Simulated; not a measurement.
# Al₂ (triplet): one geometry, many settings

Aim: run Al₂ (triplet) at one geometry under a spread of methods and options, and see what each costs and gives.

Computed with an electronic-structure code, Gaussian basis. Level: the settings change from run to run.

10 further runs of the same task are left out: 4 that didn't finish, 6 set aside as unsound or not needed.

### Step 1. The system

The geometry is a PBE0/def2-TZVP stationary point (not a proven minimum) of the parent state, kept for this charge and spin.

2 atoms, charge 0, spin multiplicity 3.

Atoms are counted from 1 here; the program's logs count them from 0.

No contacts short enough for the rule that draws bonds.

### Step 2. CCSDT(Q)/B on UHF/cc-pVDZ

The input, in.yaml:

```yaml
crystal:
  periodic: [false, false, false]
  atoms:
    - {symbol: Al, position_ang: [0.000000, 0.000000, 0.000000]}
    - {symbol: Al, position_ang: [0.000000, 0.000000, 3.031047]}
basis:
  gaussian: {orbitals: cc-pVDZ, fitting: {mean_field: def2-universal-jkfit}}
magnetization: {spin_polarized: true, initial_magnetization: 2}
correlation: {method: ccsdt_q_b, electrons: outside_noble_gas}
scf: {lower_state_search: full}
```

On the command line:

```sh
$ dft run in.yaml --threads 1 --pin off --events-out ev --progress --plain --max-ram 2176MiB
```

What it wrote:

```text
Functional definition: HF
  name "HF"
  cite "Fock, Z. Phys. 61, 126 (1930) doi:10.1007/BF01340294"
  parent pbe
  exchange = exact_x
  correlation = 0
256 factors; integrals over basis functions are off by at most 5.1e-2 eV
mean field evaluation 1: about -13163.7638 eV, gradient 3.4e0 eV
mean field evaluation 2: about -13164.0035 eV, gradient 1.6e0 eV
mean field evaluation 4: about -13164.0759 eV, gradient 2.7e-1 eV
mean field evaluation 8: about -13163.7638 eV, gradient 3.4e0 eV
mean field evaluation 16: about -13163.4593 eV, gradient 6.4e-1 eV
mean field evaluation 32: about -13164.0712 eV, gradient 3.9e-1 eV
mean field evaluation 64: about -13163.4804 eV, gradient 3.5e-1 eV
mean field evaluation 96: about -13164.0787 eV, gradient 9.5e-3 eV
mean field evaluation 128: about -13162.9659 eV, gradient 1.1e-2 eV
mean field evaluation 160: about -13161.6836 eV, gradient 5.4e-4 eV
mean field evaluation 192: about -13164.0786 eV, gradient 4.6e-2 eV
mean field evaluation 224: about -13162.3163 eV, gradient 2.1e-2 eV
mean field evaluation 256: about -13161.3264 eV, gradient 8.6e-4 eV
mean field evaluation 288: about -13162.2365 eV, gradient 1.3e0 eV
mean field evaluation 320: about -13163.4426 eV, gradient 8.5e-1 eV
mean field evaluation 352: about -13160.6512 eV, gradient 2.2e0 eV
mean field evaluation 384: about -13159.8774 eV, gradient 7.6e-3 eV
mean field evaluation 416: about -13159.1052 eV, gradient 2.0e-1 eV
mean field evaluation 448: about -13160.0159 eV, gradient 2.7e-1 eV
mean field -13164.07873461 eV, -483.7709705640 hartree, gradient 1.5e-6 eV, S^2 2.036749; 21 other end points of the search recorded, 0 dependent functions left out
determinant -13164.07873461 eV, -483.7709705640 hartree, with singles and doubles -13167.01255455 eV, -483.8787864579 hartree
determinant -13163.48576938 eV, -483.7491794936 hartree, with singles and doubles -13166.60000902 eV, -483.8636256896 hartree
determinant -13162.96592738 eV, -483.7300756525 hartree, with singles and doubles -13165.69494236 eV, -483.8303651031 hartree
determinant -13162.31629864 eV, -483.7062022367 hartree, with singles and doubles -13165.44950951 eV, -483.8213456122 hartree
determinant -13161.68356177 eV, -483.6829495854 hartree, with singles and doubles -13165.19261338 eV, -483.8119048538 hartree
determinant -13161.32639135 eV, -483.6698238148 hartree, with singles and doubles -13164.23496437 eV, -483.7767119017 hartree
determinant -13160.78475032 eV, -483.6499188741 hartree, with singles and doubles -13163.86672645 eV, -483.7631794077 hartree
determinant -13164.07873461 eV, -483.7709705640 hartree, with singles and doubles -13167.01205584 eV, -483.8787681309 hartree
determinant -13163.48576938 eV, -483.7491794936 hartree, with singles and doubles -13166.59945005 eV, -483.8636051476 hartree
10 core orbitals not correlated: weight in the atoms' cores, before any rotation towards them, 1.000 or more for the frozen orbitals, at most 0.000 for the correlated occupied ones
reference -13164.07873461 eV, -483.7709705640 hartree; 4, 2 occupied and 22, 24 virtual orbitals, 256 factors
second order -2.08191893 eV of doubles, -0.00000000 eV of singles
cycle   1  -2.63131924 eV  change   -5.5e-1 eV  update   9.8e-2
cycle   2  -3.03723334 eV  change   -4.1e-1 eV  update   5.1e-2
cycle   3  -3.08702281 eV  change   -5.0e-2 eV  update   1.7e-2
cycle   4  -3.10282851 eV  change   -1.6e-2 eV  update   8.2e-3
cycle   5  -3.10451126 eV  change   -1.7e-3 eV  update   2.7e-3
cycle   6  -3.10271143 eV  change    1.8e-3 eV  update   1.2e-3
cycle   7  -3.10299235 eV  change   -2.8e-4 eV  update   5.4e-4
cycle   8  -3.10351224 eV  change   -5.2e-4 eV  update   2.4e-4
cycle   9  -3.10336233 eV  change    1.5e-4 eV  update   1.2e-4
cycle  10  -3.10325835 eV  change    1.0e-4 eV  update   5.7e-5
cycle  11  -3.10327919 eV  change   -2.1e-5 eV  update   2.6e-5
cycle  12  -3.10329367 eV  change   -1.4e-5 eV  update   1.3e-5
cycle  13  -3.10330549 eV  change   -1.2e-5 eV  update   5.9e-6
cycle  14  -3.10330151 eV  change    4.0e-6 eV  update   2.9e-6
cycle  15  -3.10329953 eV  change    2.0e-6 eV  update   1.3e-6
cycle  16  -3.10329963 eV  change   -1.0e-7 eV  update   6.0e-7
perturbative correction -0.00715528 eV, -0.0002629519 hartree
Total energy: -13167.18918953 eV, -483.8852776739 hartree
```

Run time: 4.7 s. Hardware: 1 thread of Arm Neoverse V1, shared host.

From the report: ⟨S²⟩ of the determinant 2.037 (pure triplet: 2.00); correlation -3.1105 eV; T1 0.026; largest double amplitude 0.12.

### Step 3. BCCD on ROHF/cc-pVDZ

The input, in.yaml:

```yaml
crystal:
  periodic: [false, false, false]
  atoms:
    - {symbol: Al, position_ang: [0.000000, 0.000000, 0.000000]}
    - {symbol: Al, position_ang: [0.000000, 0.000000, 3.031047]}
basis:
  gaussian: {orbitals: cc-pVDZ}
magnetization: {spin_polarized: false, initial_magnetization: 2}
correlation: {method: bccd, electrons: valence}
scf: {lower_state_search: full}
```

The command is unchanged.

What it wrote:

```text
Functional definition: HF
  name "HF"
  cite "Fock, Z. Phys. 61, 126 (1930) doi:10.1007/BF01340294"
  parent pbe
  exchange = exact_x
  correlation = 0
364 factors; integrals over basis functions are off by at most 1.1e-3 eV
mean field evaluation 1: about -13163.7366 eV, gradient 2.6e0 eV
mean field evaluation 2: about -13163.7641 eV, gradient 2.8e0 eV
mean field evaluation 4: about -13163.9389 eV, gradient 3.6e-1 eV
mean field evaluation 8: about -13163.9471 eV, gradient 7.8e-4 eV
mean field evaluation 16: about -13163.7366 eV, gradient 2.6e0 eV
mean field evaluation 32: about -13163.9471 eV, gradient 6.6e-6 eV
mean field evaluation 64: about -13163.9425 eV, gradient 2.1e-1 eV
mean field evaluation 96: about -13163.2640 eV, gradient 3.3e0 eV
mean field evaluation 128: about -13148.6515 eV, gradient 8.5e1 eV
mean field evaluation 160: about -13163.9469 eV, gradient 6.7e-2 eV
mean field evaluation 192: about -13163.8808 eV, gradient 3.5e-1 eV
mean field evaluation 224: about -13162.0118 eV, gradient 6.7e0 eV
mean field evaluation 256: about -13162.7676 eV, gradient 9.4e-2 eV
mean field evaluation 288: about -13162.1514 eV, gradient 2.0e-2 eV
mean field evaluation 320: about -13161.2246 eV, gradient 1.1e-1 eV
mean field evaluation 352: about -13163.3795 eV, gradient 6.1e-3 eV
mean field evaluation 384: about -13162.1514 eV, gradient 4.8e-4 eV
mean field evaluation 416: about -13161.1689 eV, gradient 5.6e-1 eV
mean field evaluation 448: about -13162.7675 eV, gradient 6.0e-2 eV
mean field evaluation 480: about -13161.2237 eV, gradient 1.6e-1 eV
mean field -13163.94709468 eV, -483.7661328857 hartree, gradient 2.6e-6 eV, S^2 2.000000; 22 other end points of the search recorded, 0 dependent functions left out
mean field evaluation 512: about -13163.9472 eV, gradient 9.2e-1 eV
mean field evaluation 544: about -13164.0517 eV, gradient 4.6e-1 eV
mean field evaluation 576: about -13163.5804 eV, gradient 2.1e-1 eV
determinant -13163.94709468 eV, -483.7661328857 hartree, with singles and doubles -13167.00476490 eV, -483.8785001937 hartree
determinant -13163.37950271 eV, -483.7452742655 hartree, with singles and doubles -13166.59181407 eV, -483.8633245305 hartree
determinant -13162.76776526 eV, -483.7227933287 hartree, with singles and doubles -13165.68710007 eV, -483.8300769045 hartree
determinant -13162.15140128 eV, -483.7001423705 hartree, with singles and doubles -13165.43483383 eV, -483.8208062908 hartree
determinant -13161.62359036 eV, -483.6807456769 hartree, with singles and doubles -13165.19076963 eV, -483.8118370970 hartree
determinant -13161.22507791 eV, -483.6661006145 hartree, with singles and doubles -13164.22805945 eV, -483.7764581507 hartree
determinant -13163.94709468 eV, -483.7661328857 hartree, with singles and doubles -13167.00420945 eV, -483.8784797812 hartree
determinant -13163.37950271 eV, -483.7452742655 hartree, with singles and doubles -13166.59137077 eV, -483.8633082397 hartree
10 core orbitals not correlated: weight in the atoms' cores, before any rotation towards them, 1.000 or more for the frozen orbitals, at most 0.000 for the correlated occupied ones
reference -13163.94709468 eV, -483.7661328857 hartree; 4, 2 occupied and 22, 24 virtual orbitals, 364 factors
second order -2.17942311 eV of doubles, -0.05869652 eV of singles
cycle   1  -3.05959852 eV  change   -2.5e-3 eV  update   5.1e-3
cycle   2  -3.05735907 eV  change    2.2e-3 eV  update   2.0e-3
cycle   3  -3.05609304 eV  change    1.3e-3 eV  update   1.0e-3
cycle   4  -3.05619787 eV  change   -1.0e-4 eV  update   3.2e-4
cycle   5  -3.05624590 eV  change   -4.8e-5 eV  update   1.1e-4
cycle   6  -3.05623619 eV  change    9.7e-6 eV  update   3.8e-5
cycle   7  -3.05622905 eV  change    7.1e-6 eV  update   1.4e-5
cycle   8  -3.05622904 eV  change    3.7e-9 eV  update   4.8e-6
Total energy: -13167.00332372 eV, -483.8784472314 hartree
```

It took 2.4 s on 1 thread of Arm Neoverse V1, shared host.

From the report: correlation -3.0562 eV; largest double amplitude 0.10.

### Step 4. NEVPT4(SD)(4,6)/cc-pVDZ

in.yaml: that of step 3 with these lines changed.

```diff
@@ -8,3 +8,3 @@
 magnetization: {spin_polarized: false, initial_magnetization: 2}
-correlation: {method: bccd, electrons: valence}
-scf: {lower_state_search: full}
+correlation: {method: fic_nevpt4_sd, electrons: outside_noble_gas, active_space: {window: {electrons: 4, orbitals: 6}, states: [{multiplicity: 3, weights: [1, 1, 1]}], root: 2}}
+scf: {lower_state_search: off}
```

Same command.

What it wrote:

```text
Functional definition: HF
  name "HF"
  cite "Fock, Z. Phys. 61, 126 (1930) doi:10.1007/BF01340294"
  parent pbe
  exchange = exact_x
  correlation = 0
these checks for a lower state are left out or cut short: stability, starts, cluster_reference, orbital_swaps, neighbouring_geometries, increment
657 factors; integrals over basis functions are off by at most 1.1e-7 eV
mean field evaluation 1: about -13163.7366 eV, gradient 2.6e0 eV
mean field evaluation 2: about -13163.7641 eV, gradient 2.8e0 eV
mean field evaluation 4: about -13163.9389 eV, gradient 3.6e-1 eV
mean field evaluation 8: about -13163.9471 eV, gradient 7.8e-4 eV
mean field evaluation 16: about -13163.9471 eV, gradient 2.6e-6 eV
mean field -13163.94710403 eV, -483.7661332292 hartree, gradient 2.6e-6 eV, S^2 2.000000; 0 other end points of the search recorded, 0 dependent functions left out
reference -13163.94710403 eV, -483.7661332292 hartree; 14, 12 occupied and 22, 24 virtual orbitals, 657 factors
state -13164.62801523 eV, -483.7911562544 hartree
state -13164.62801523 eV, -483.7911562544 hartree
state -13164.27891818 eV, -483.7783271742 hartree
state -13164.62801523 eV, -483.7911562544 hartree; corrected -13167.04355472 eV, -483.8799256933 hartree
state -13164.62801523 eV, -483.7911562544 hartree; corrected -13167.04355472 eV, -483.8799256933 hartree
state -13164.27891818 eV, -483.7783271742 hartree; corrected -13166.75320337 eV, -483.8692554780 hartree
Total energy: -13166.75320337 eV, -483.8692554780 hartree
Checks for a lower state left out: stability, starts, cluster_reference, orbital_swaps, neighbouring_geometries, increment
```

Wall time 1.6 s (1 thread of Arm Neoverse V1, shared host).

From the report: 56 determinants; active occupations (of the averaged states) 1.90, 0.69, 0.66, 0.66, 0.04, 0.04.

### Step 5. CCSD on UHF/cc-pVDZ

The input, in.yaml:

```yaml
crystal:
  periodic: [false, false, false]
  atoms:
    - {symbol: Al, position_ang: [0.000000, 0.000000, 0.000000]}
    - {symbol: Al, position_ang: [0.000000, 0.000000, 3.031047]}
basis:
  gaussian: {orbitals: cc-pVDZ}
magnetization: {spin_polarized: true, initial_magnetization: 2}
correlation: {method: ccsd, electrons: outside_noble_gas}
```

Same command.

What it wrote:

```text
Functional definition: HF
  name "HF"
  cite "Fock, Z. Phys. 61, 126 (1930) doi:10.1007/BF01340294"
  parent pbe
  exchange = exact_x
  correlation = 0
364 factors; integrals over basis functions are off by at most 1.1e-3 eV
mean field evaluation 1: about -13163.7234 eV, gradient 3.3e0 eV
mean field evaluation 2: about -13163.7569 eV, gradient 3.4e0 eV
mean field evaluation 4: about -13164.0728 eV, gradient 2.8e-1 eV
mean field evaluation 8: about -13164.0789 eV, gradient 5.4e-3 eV
mean field evaluation 16: about -13164.0725 eV, gradient 5.0e-1 eV
mean field evaluation 32: about -13163.4782 eV, gradient 8.7e-2 eV
mean field evaluation 64: about -13162.9211 eV, gradient 4.3e0 eV
mean field evaluation 96: about -13163.8953 eV, gradient 1.1e0 eV
mean field evaluation 128: about -13164.0789 eV, gradient 5.8e-6 eV
mean field evaluation 160: about -13163.4873 eV, gradient 4.2e-3 eV
mean field evaluation 192: about -13162.3157 eV, gradient 9.5e-2 eV
mean field evaluation 224: about -13161.6356 eV, gradient 6.9e-1 eV
mean field evaluation 256: about -13160.7855 eV, gradient 4.7e-3 eV
mean field evaluation 288: about -13164.0789 eV, gradient 2.1e-2 eV
mean field evaluation 320: about -13162.9655 eV, gradient 1.3e-1 eV
mean field evaluation 352: about -13162.3163 eV, gradient 1.5e-4 eV
mean field evaluation 384: about -13161.3262 eV, gradient 1.4e-2 eV
mean field evaluation 416: about -13163.4951 eV, gradient 4.3e0 eV
mean field evaluation 448: about -13162.2748 eV, gradient 4.5e-1 eV
mean field evaluation 480: about -13161.3262 eV, gradient 2.9e-3 eV
mean field -13164.07892987 eV, -483.7709777397 hartree, gradient 5.8e-6 eV, S^2 2.036738; 18 other end points of the search recorded, 0 dependent functions left out
determinant -13164.07892987 eV, -483.7709777397 hartree, with singles and doubles -13167.01185845 eV, -483.8787608769 hartree
determinant -13163.48731974 eV, -483.7492364683 hartree, with singles and doubles -13166.60012899 eV, -483.8636300982 hartree
determinant -13162.96643666 eV, -483.7300943680 hartree, with singles and doubles -13165.69463449 eV, -483.8303537891 hartree
determinant -13162.31625343 eV, -483.7062005751 hartree, with singles and doubles -13165.44887223 eV, -483.8213221928 hartree
determinant -13161.68292451 eV, -483.6829261665 hartree, with singles and doubles -13165.19183568 eV, -483.8118762738 hartree
determinant -13161.32620610 eV, -483.6698170069 hartree, with singles and doubles -13164.23408534 eV, -483.7766795981 hartree
determinant -13160.78553510 eV, -483.6499477142 hartree, with singles and doubles -13163.86685582 eV, -483.7631841620 hartree
determinant -13164.07892987 eV, -483.7709777397 hartree, with singles and doubles -13167.01135776 eV, -483.8787424770 hartree
determinant -13163.48731974 eV, -483.7492364683 hartree, with singles and doubles -13166.59956680 eV, -483.8636094380 hartree
10 core orbitals not correlated: weight in the atoms' cores, before any rotation towards them, 1.000 or more for the frozen orbitals, at most 0.000 for the correlated occupied ones
reference -13164.07892987 eV, -483.7709777397 hartree; 4, 2 occupied and 22, 24 virtual orbitals, 364 factors
second order -2.08165468 eV of doubles, -0.00000000 eV of singles
cycle   1  -2.93243024 eV  change   -2.3e-6 eV  update   2.1e-6
Total energy: -13167.01136011 eV, -483.8787425632 hartree
```

Run time: 2.2 s. Hardware: 1 thread of Arm Neoverse V1, shared host.

From the report: ⟨S²⟩ of the determinant 2.037 (pure triplet: 2.00); correlation -2.9324 eV; T1 0.024; largest double amplitude 0.10.

### Step 6. HF/cc-pVDZ

in.yaml: that of step 5 with these lines changed.

```diff
@@ -8,2 +8,3 @@
 magnetization: {spin_polarized: true, initial_magnetization: 2}
-correlation: {method: ccsd, electrons: outside_noble_gas}
+hamiltonian: {xc: hf}
+output: {forces: true, orbitals: {seedname: orbitals}}
```

Launched as before.

What it wrote:

```text
Functional definition: HF
  name "HF"
  cite "Fock, Z. Phys. 61, 126 (1930) doi:10.1007/BF01340294"
  parent pbe
  exchange = exact_x
  correlation = 0
364 factors; integrals over basis functions are off by at most 1.1e-3 eV
mean field evaluation 1: about -13163.7234 eV, gradient 3.3e0 eV
mean field evaluation 2: about -13163.7569 eV, gradient 3.4e0 eV
mean field evaluation 4: about -13164.0728 eV, gradient 2.8e-1 eV
mean field evaluation 8: about -13164.0789 eV, gradient 5.4e-3 eV
mean field evaluation 16: about -13163.8439 eV, gradient 3.2e0 eV
mean field evaluation 32: about -13163.5361 eV, gradient 2.0e0 eV
mean field evaluation 64: about -13163.4144 eV, gradient 3.4e0 eV
mean field evaluation 96: about -13163.5403 eV, gradient 4.6e-1 eV
mean field evaluation 128: about -13164.0785 eV, gradient 1.2e-1 eV
mean field -13164.07892987 eV, -483.7709777397 hartree, gradient 9.0e-6 eV, S^2 2.036738; 3 other end points of the search recorded, 0 dependent functions left out
the calculation of the forces begins
reference -13164.07892987 eV, -483.7709777397 hartree; 14, 12 occupied and 22, 24 virtual orbitals, 364 factors
Total energy: -13164.07892987 eV, -483.7709777397 hartree
Atom 0 at     0.000000     0.000000     0.000000 Å, force     0.000000    -0.000000     0.665587 eV/Å
Atom 1 at     0.000000     0.000000     3.031047 Å, force    -0.000000     0.000000    -0.665587 eV/Å
Dipole moment:     0.000000    -0.000000     0.000000 e Å
```

Wall time 0.66 s (1 thread of Arm Neoverse V1, shared host).

From the report: ⟨S²⟩ of the determinant 2.037 (pure triplet: 2.00).

### Step 7. MRCISD+Q(relaxed)(6,7)/cc-pVDZ

The input, in.yaml:

```yaml
crystal:
  periodic: [false, false, false]
  atoms:
    - {symbol: Al, position_ang: [0.000000, 0.000000, 0.000000]}
    - {symbol: Al, position_ang: [0.000000, 0.000000, 3.031047]}
basis:
  gaussian: {orbitals: cc-pVDZ, fitting: {mean_field: def2-universal-jkfit}}
magnetization: {spin_polarized: false, initial_magnetization: 2}
correlation: {method: fic_mrcisd_q_relaxed, electrons: valence, active_space: {window: {electrons: 6, orbitals: 7}}}
```

Same command.

What it wrote:

```text
Functional definition: HF
  name "HF"
  cite "Fock, Z. Phys. 61, 126 (1930) doi:10.1007/BF01340294"
  parent pbe
  exchange = exact_x
  correlation = 0
256 factors; integrals over basis functions are off by at most 5.1e-2 eV
mean field evaluation 1: about -13163.7702 eV, gradient 2.7e0 eV
mean field evaluation 2: about -13163.9181 eV, gradient 1.2e0 eV
mean field evaluation 4: about -13163.9464 eV, gradient 1.0e-1 eV
mean field evaluation 8: about -13163.9468 eV, gradient 8.1e-2 eV
mean field evaluation 16: about -13163.4319 eV, gradient 3.9e-1 eV
mean field evaluation 32: about -13163.6427 eV, gradient 1.5e0 eV
mean field -13163.94688709 eV, -483.7661252567 hartree, gradient 2.7e-6 eV, S^2 2.000000; 11 other end points of the search recorded, 0 dependent functions left out
reference -13163.94688709 eV, -483.7661252567 hartree; 14, 12 occupied and 22, 24 virtual orbitals, 256 factors
state -13165.19636835 eV, -483.8120428461 hartree
contracted CI cycle   1: correlation -0.00000000 eV, -0.0000000000 hartree, residual 6.75e0 eV
contracted CI cycle   2: correlation -1.72975009 eV, -0.0635671434 hartree, residual 1.85e0 eV
contracted CI cycle   3: correlation -1.85657540 eV, -0.0682278873 hartree, residual 6.94e-1 eV
contracted CI cycle   4: correlation -1.87541867 eV, -0.0689203648 hartree, residual 3.60e-1 eV
contracted CI cycle   5: correlation -1.88059967 eV, -0.0691107631 hartree, residual 1.93e-1 eV
contracted CI cycle   6: correlation -1.88192929 eV, -0.0691596258 hartree, residual 8.38e-2 eV
contracted CI cycle   7: correlation -1.88220355 eV, -0.0691697048 hartree, residual 4.10e-2 eV
contracted CI cycle   8: correlation -1.88227706 eV, -0.0691724063 hartree, residual 2.18e-2 eV
contracted CI cycle   9: correlation -1.88229968 eV, -0.0691732375 hartree, residual 1.37e-2 eV
contracted CI cycle  10: correlation -1.88230707 eV, -0.0691735089 hartree, residual 8.20e-3 eV
contracted CI cycle  11: correlation -1.88230983 eV, -0.0691736104 hartree, residual 4.40e-3 eV
contracted CI cycle  12: correlation -1.88231066 eV, -0.0691736411 hartree, residual 2.72e-3 eV
contracted CI cycle  13: correlation -1.88231095 eV, -0.0691736515 hartree, residual 1.57e-3 eV
contracted CI cycle  14: correlation -1.88231106 eV, -0.0691736556 hartree, residual 9.05e-4 eV
state -13165.19636835 eV, -483.8120428461 hartree; corrected -13167.24200878 eV, -483.8872187456 hartree
Total energy: -13167.24200878 eV, -483.8872187456 hartree
```

It took 8 s on 1 thread of Arm Neoverse V1, shared host.

From the report: 304 determinants; active occupations 1.97, 1.90, 1.00, 0.98, 0.06, 0.05, 0.04.

(Part 1 of 2 ends here.)
